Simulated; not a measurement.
# C₂H₇P: single points with varied inputs

How do the results and run time of C₂H₇P respond when the settings are drawn wide?

Program: an electronic-structure code, Gaussian basis. Level of theory: the settings change from run to run. These are calculated values, not measurements.

### Step 1. The geometry

The structure was relaxed beforehand with PBE0-D4 in a triple-zeta def2 set.

SMILES `CPC`, 10 atoms, charge 0, spin multiplicity 1.

Atoms are counted from 1 here; the program's logs count them from 0.

Bond lengths: C1–P2 1.844 Å, C1–H4 1.092 Å, C1–H5 1.092 Å, C1–H6 1.092 Å, P2–C3 1.844 Å, P2–H7 1.422 Å, C3–H8 1.092 Å, C3–H9 1.092 Å, C3–H10 1.092 Å. Angles: P2–C1–H4 113.1°, P2–C1–H5 109.3°, P2–C1–H6 108.8°, H4–C1–H5 109.1°, H4–C1–H6 108.8°, H5–C1–H6 107.6°, C1–P2–C3 100.2°, C1–P2–H7 97.1°, C3–P2–H7 97.1°, P2–C3–H8 108.8°, P2–C3–H9 109.3°, P2–C3–H10 113.1°, H8–C3–H9 107.6°, H8–C3–H10 108.8°, H9–C3–H10 109.1°.

### Step 2. BLYP/def2-SVP

The input, in.yaml:

```yaml
crystal:
  periodic: [false, false, false]
  atoms:
    - {symbol: C, position_ang: [-0.939656, 0.562791, -0.911871]}
    - {symbol: P, position_ang: [0.642843, 0.851782, -0.011073]}
    - {symbol: C, position_ang: [0.649685, -0.610389, 1.111989]}
    - {symbol: H, position_ang: [-1.044383, -0.461530, -1.275090]}
    - {symbol: H, position_ang: [-1.004829, 1.249696, -1.757865]}
    - {symbol: H, position_ang: [-1.772500, 0.785693, -0.241162]}
    - {symbol: H, position_ang: [1.509418, 0.315464, -1.002477]}
    - {symbol: H, position_ang: [-0.092613, -0.454283, 1.897984]}
    - {symbol: H, position_ang: [1.626402, -0.692572, 1.592679]}
    - {symbol: H, position_ang: [0.425631, -1.546651, 0.596875]}
basis:
  gaussian: {orbitals: def2-SVP}
hamiltonian: {xc: {name: BLYP}}
output: {forces: true}
```

Started as:

```bash
$ dft run in.yaml --threads 4 --pin off --events-out ev --progress --plain --max-ram 10444MiB
```

What it wrote, cut to the lines that bear on the results:

```text
Functional definition: BLYP
  name "BLYP"
  cite "Becke, Phys. Rev. A 38, 3098 (1988) doi:10.1103/PhysRevA.38.3098"
  cite "Lee, Yang & Parr, Phys. Rev. B 37, 785 (1988) doi:10.1103/PhysRevB.37.785"
[...]
929 factors; their error is unknown
[...]
mean field -11470.58223513 eV, -421.5361221011 hartree, gradient 2.0e-5 eV, S^2 0.000000; 0 other end points of the search recorded, 0 dependent functions left out
[...]
reference -11470.58252474 eV, -421.5361327441 hartree; 17, 17 occupied and 64, 64 virtual orbitals, 929 factors
Total energy: -11470.58252474 eV, -421.5361327441 hartree
Atom 0 at    -0.939656     0.562791    -0.911871 Å, force    -0.043266    -0.036503    -0.063068 eV/Å
Atom 1 at     0.642843     0.851782    -0.011073 Å, force     0.380808     0.917752     0.232980 eV/Å
Atom 2 at     0.649685    -0.610389     1.111989 Å, force     0.017797    -0.081541     0.014653 eV/Å
Atom 3 at    -1.044383    -0.461530    -1.275090 Å, force    -0.115713    -0.526445    -0.217561 eV/Å
Atom 4 at    -1.004829     1.249696    -1.757865 Å, force    -0.061833     0.337298    -0.441005 eV/Å
Atom 5 at    -1.772500     0.785693    -0.241162 Å, force    -0.443661     0.104357     0.317095 eV/Å
Atom 6 at     1.509418     0.315464    -1.002477 Å, force     0.259618    -0.166941    -0.300673 eV/Å
Atom 7 at    -0.092613    -0.454283     1.897984 Å, force    -0.369824     0.049854     0.411148 eV/Å
Atom 8 at     1.626402    -0.692572     1.592679 Å, force     0.489183    -0.069449     0.260649 eV/Å
Atom 9 at     0.425631    -1.546651     0.596875 Å, force    -0.113109    -0.528383    -0.214218 eV/Å
Dipole moment:    -0.116380    -0.213404    -0.032313 e Å
```

Run time: 0.75 s. Hardware: 4 threads of Arm Neoverse V1, shared host.

Largest force 1.021 eV/Å, dipole 1.18 D.

### Step 3. SPW92/aug-cc-pVDZ

in.yaml, as its differences from that of step 2:

```diff
@@ -14,4 +14,3 @@
 basis:
-  gaussian: {orbitals: def2-SVP}
-hamiltonian: {xc: {name: BLYP}}
-output: {forces: true}
+  gaussian: {orbitals: aug-cc-pVDZ}
+hamiltonian: {xc: {name: SPW92}}
```

Same command.

What it wrote:

```text
Functional definition: SPW92
  name "SPW92"
  cite "Dirac, Proc. Camb. Phil. Soc. 26, 376 (1930) doi:10.1017/S0305004100016108"
  cite "Slater, Phys. Rev. 81, 385 (1951) doi:10.1103/PhysRev.81.385"
  cite "Perdew & Wang, Phys. Rev. B 45, 13244 (1992) doi:10.1103/PhysRevB.45.13244"
  exchange = slater_x
  correlation = pw_c
1248 factors; their error is unknown
mean field evaluation 1: about -11404.3581 eV, gradient 8.3e1 eV
mean field evaluation 2: about -11375.2080 eV, gradient 1.2e2 eV
mean field evaluation 4: about -11420.9990 eV, gradient 6.4e0 eV
mean field evaluation 8: about -11421.1220 eV, gradient 1.5e-1 eV
mean field evaluation 16: about -11421.1220 eV, gradient 3.9e-5 eV
mean field -11421.12204551 eV, -419.7184936579 hartree, gradient 3.9e-5 eV, S^2 0.000000; 0 other end points of the search recorded, 0 dependent functions left out
reference -11421.12213687 eV, -419.7184970152 hartree; 17, 17 occupied and 119, 119 virtual orbitals, 1248 factors
Total energy: -11421.12213687 eV, -419.7184970152 hartree
```

Run time: 0.7 s. Hardware: 4 threads of Arm Neoverse V1, shared host.

### Step 4. PBE0-DH/STO-3G

Set apart from the defaults: unrestricted orbitals, the search for lower states set to off.

in.yaml, as its differences from that of step 3:

```diff
@@ -14,3 +14,6 @@
 basis:
-  gaussian: {orbitals: aug-cc-pVDZ}
-hamiltonian: {xc: {name: SPW92}}
+  gaussian: {orbitals: STO-3G}
+magnetization: {spin_polarized: true, initial_magnetization: 0}
+hamiltonian: {xc: {name: PBE0-DH}}
+scf: {lower_state_search: off}
+output: {forces: true}
```

Launched as before.

What it wrote, cut to the lines that bear on the results:

```text
Functional definition: PBE0-DH
  name "PBE0-DH"
  cite "Brémond & Adamo, J. Chem. Phys. 135, 024106 (2011) doi:10.1063/1.3604569"
  cite "Perdew, Burke & Ernzerhof, Phys. Rev. Lett. 77, 3865 (1996) doi:10.1103/PhysRevLett.77.3865"
[...]
334 factors; integrals over basis functions are off by at most 4.2e-5 eV
[...]
mean field -11338.83665287 eV, -416.6945612536 hartree, gradient 6.0e-6 eV, S^2 0.000000; 0 other end points of the search recorded, 0 dependent functions left out
7 core orbitals not correlated: weight in the atoms' cores, before any rotation towards them, 1.000 or more for the frozen orbitals, at most 0.000 for the correlated occupied ones
reference -11338.83666383 eV, -416.6945616562 hartree; 10, 10 occupied and 9, 9 virtual orbitals, 334 factors
second order -4.95450380 eV of doubles, -0.00000000 eV of singles
[...]
Total energy: -11339.45597680 eV, -416.7173209882 hartree
[...]
Atom 1 at     0.642843     0.851782    -0.011073 Å, force     0.634906     0.411687    -0.259889 eV/Å
Atom 2 at     0.649685    -0.610389     1.111989 Å, force    -0.112818     0.111689    -0.195932 eV/Å
Atom 3 at    -1.044383    -0.461530    -1.275090 Å, force    -0.105937     0.004558    -0.058092 eV/Å
Atom 4 at    -1.004829     1.249696    -1.757865 Å, force    -0.023906    -0.071116    -0.044256 eV/Å
Atom 5 at    -1.772500     0.785693    -0.241162 Å, force    -0.046692    -0.085550    -0.079237 eV/Å
Atom 6 at     1.509418     0.315464    -1.002477 Å, force    -0.523698     0.014378     0.419523 eV/Å
Atom 7 at    -0.092613    -0.454283     1.897984 Å, force     0.006614    -0.124930    -0.011310 eV/Å
Atom 8 at     1.626402    -0.692572     1.592679 Å, force    -0.006398    -0.084059    -0.021916 eV/Å
Atom 9 at     0.425631    -1.546651     0.596875 Å, force     0.009824    -0.080906     0.089296 eV/Å
Dipole moment:    -0.038409    -0.122335    -0.040753 e Å
Checks for a lower state left out: starts, cluster_reference, orbital_swaps, neighbouring_geometries, increment
```

Wall time 1.1 s (4 threads of Arm Neoverse V1, shared host).

Largest force 0.800 eV/Å, dipole 0.65 D, ⟨S²⟩ 0.000.

### Step 5. PBE0-DH/6-31G

Options: multiplicity 3, atoms shaken by 0.15 Å.

The input, in.yaml:

```yaml
crystal:
  periodic: [false, false, false]
  atoms:
    - {symbol: C, position_ang: [-0.971957, 0.637066, -0.992716]}
    - {symbol: P, position_ang: [0.701914, 0.812919, -0.118055]}
    - {symbol: C, position_ang: [0.770638, -0.308029, 1.220524]}
    - {symbol: H, position_ang: [-1.366821, -0.398477, -1.325823]}
    - {symbol: H, position_ang: [-0.708183, 1.381127, -1.725416]}
    - {symbol: H, position_ang: [-1.717254, 0.661082, -0.100102]}
    - {symbol: H, position_ang: [1.314471, 0.390448, -1.164327]}
    - {symbol: H, position_ang: [-0.192017, -0.354140, 1.790525]}
    - {symbol: H, position_ang: [1.616799, -0.792204, 1.525336]}
    - {symbol: H, position_ang: [0.572216, -1.561317, 0.477663]}
basis:
  gaussian: {orbitals: 6-31G}
magnetization: {spin_polarized: true, initial_magnetization: 2}
hamiltonian: {xc: {name: PBE0-DH}}
output: {forces: true}
```

The command is unchanged.

What it wrote, cut to the lines that bear on the results:

```text
Functional definition: PBE0-DH
  name "PBE0-DH"
  cite "Brémond & Adamo, J. Chem. Phys. 135, 024106 (2011) doi:10.1063/1.3604569"
  cite "Perdew, Burke & Ernzerhof, Phys. Rev. Lett. 77, 3865 (1996) doi:10.1103/PhysRevLett.77.3865"
[...]
618 factors; integrals over basis functions are off by at most 2.4e-4 eV
[...]
mean field -11457.92080327 eV, -421.0708230623 hartree, gradient 5.0e-6 eV, S^2 2.008358; 0 other end points of the search recorded, 0 dependent functions left out
7 core orbitals not correlated: weight in the atoms' cores, before any rotation towards them, 1.000 or more for the frozen orbitals, at most 0.000 for the correlated occupied ones
reference -11457.92081581 eV, -421.0708235234 hartree; 11, 9 occupied and 27, 29 virtual orbitals, 618 factors
second order -8.52022715 eV of doubles, -0.00000000 eV of singles
[...]
Total energy: -11458.98584421 eV, -421.1099625950 hartree
Atom 0 at    -0.971957     0.637066    -0.992716 Å, force    -1.656944    -2.549814     2.883954 eV/Å
Atom 1 at     0.701914     0.812919    -0.118055 Å, force    -2.294694     0.348447     2.954107 eV/Å
Atom 2 at     0.770638    -0.308029     1.220524 Å, force    -2.546309     4.350941     2.048199 eV/Å
Atom 3 at    -1.366821    -0.398477    -1.325823 Å, force     1.918561     1.541015    -0.366028 eV/Å
Atom 4 at    -0.708183     1.381127    -1.725416 Å, force    -2.015752     0.440394    -0.580990 eV/Å
Atom 5 at    -1.717254     0.661082    -0.100102 Å, force     0.673370     1.843102    -1.947996 eV/Å
Atom 6 at     1.314471     0.390448    -1.164327 Å, force     3.161692    -1.655376    -3.220619 eV/Å
Atom 7 at    -0.192017    -0.354140     1.790525 Å, force     1.397262    -0.035169    -0.295023 eV/Å
Atom 8 at     1.616799    -0.792204     1.525336 Å, force     2.054737    -0.880889     1.162602 eV/Å
Atom 9 at     0.572216    -1.561317     0.477663 Å, force    -0.691923    -3.402651    -2.638206 eV/Å
Dipole moment:    -0.089578     0.235861    -0.203721 e Å
```

Run time: 1.9 s. Hardware: 4 threads of Arm Neoverse V1, shared host.

Largest force 5.441 eV/Å, dipole 1.56 D, ⟨S²⟩ 2.008.

### Step 6. B97/def2-SVPD

Options: charge +1, multiplicity 2, restricted open-shell orbitals, atoms shaken by 0.15 Å.

The input, in.yaml:

```yaml
crystal:
  periodic: [false, false, false]
  atoms:
    - {symbol: C, position_ang: [-0.926573, 0.691833, -0.796940]}
    - {symbol: P, position_ang: [0.672281, 0.887001, -0.097105]}
    - {symbol: C, position_ang: [0.732045, -0.501042, 1.397693]}
    - {symbol: H, position_ang: [-1.099554, -0.340954, -1.653133]}
    - {symbol: H, position_ang: [-1.060483, 1.039450, -1.889967]}
    - {symbol: H, position_ang: [-1.926466, 0.935513, -0.521765]}
    - {symbol: H, position_ang: [1.406320, 0.167969, -0.950504]}
    - {symbol: H, position_ang: [0.034780, -0.366121, 1.783513]}
    - {symbol: H, position_ang: [1.473279, -0.835815, 1.469236]}
    - {symbol: H, position_ang: [0.533499, -1.641868, 0.534288]}
basis:
  gaussian: {orbitals: def2-SVPD}
total_charge: 1
magnetization: {spin_polarized: false, initial_magnetization: 1}
hamiltonian: {xc: {name: B97}}
output: {forces: true}
```

The command is unchanged.

What it wrote, cut to the lines that bear on the results:

```text
Functional definition: B97
  name "B97"
  cite "Becke, J. Chem. Phys. 107, 8554 (1997) doi:10.1063/1.475007"
[...]
      + integral(e_c_pw_opposite_spin*poly(b97_u_opposite, cos0, cos1, cos2))
1031 factors; their error is unknown
[...]
mean field -11453.46779432 eV, -420.9071780020 hartree, gradient 4.5e-5 eV, S^2 0.750000; 1 other end points of the search recorded, 0 dependent functions left out
[...]
reference -11453.46782228 eV, -420.9071790296 hartree; 17, 16 occupied and 103, 104 virtual orbitals, 1031 factors
Total energy: -11453.46782228 eV, -420.9071790296 hartree
Atom 0 at    -0.926573     0.691833    -0.796940 Å, force    -1.167442    -2.291590    -5.925334 eV/Å
Atom 1 at     0.672281     0.887001    -0.097105 Å, force    -1.263615    -2.062888     2.817162 eV/Å
Atom 2 at     0.732045    -0.501042     1.397693 Å, force    -1.033371     2.717049   -19.734703 eV/Å
Atom 3 at    -1.099554    -0.340954    -1.653133 Å, force     0.876465     1.501337     3.055373 eV/Å
Atom 4 at    -1.060483     1.039450    -1.889967 Å, force     0.980328     1.216415     0.832901 eV/Å
Atom 5 at    -1.926466     0.935513    -0.521765 Å, force    -0.731796     0.258441     1.739151 eV/Å
Atom 6 at     1.406320     0.167969    -0.950504 Å, force     1.496607    -0.456183    -1.756688 eV/Å
Atom 7 at     0.034780    -0.366121     1.783513 Å, force   -19.765685     3.554363    12.832366 eV/Å
Atom 8 at     1.473279    -0.835815     1.469236 Å, force    20.906846    -7.739453     4.230801 eV/Å
Atom 9 at     0.533499    -1.641868     0.534288 Å, force    -0.298337     3.302509     1.908972 eV/Å
Dipole moment:    -0.092561    -0.119894    -0.311841 e Å
```

Run time: 5.5 s. Hardware: 4 threads of Arm Neoverse V1, shared host; peak memory 0.4 GiB.

Largest force 23.832 eV/Å.

[end of part 1 of 2]
